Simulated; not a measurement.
We consider rock-salt RbF, described by PBEsol-D3(BJ) (plane waves, PAW).

Run with plane-wave cutoff 520 eV, 10×10×10 k mesh, Fermi–Dirac smearing 0.01 eV, scalar-relativistic PAW data made under PBE.

Properties against volume:

| V (Å³/atom) | P (GPa) | direct gap at Γ (eV) | smallest gap on the k mesh (eV) |
|---|---|---|---|
| 19.853 | 2.44 | 6.274 | 6.005 |
| 20.275 | 1.53 | 6.162 | 5.928 |
| 20.698 | 0.73 | 6.056 | 5.853 |
| 21.120 | 0.02 | 5.955 | 5.781 |
| 21.542 | -0.61 | 5.858 | 5.710 |
| 21.965 | -1.16 | 5.765 | 5.642 |
| 22.387 | -1.65 | 5.676 | 5.575 |

The fundamental gap (5.78 eV at the equilibrium volume, with added k points) lies elsewhere than Γ–Γ.

Measured, for comparison: band gap 10.3 eV (temperature not stated, not corrected to a static lattice; as tabulated in Aguado et al. (1998), arXiv:cond-mat/9809176).

Spin–orbit coupling is not included.
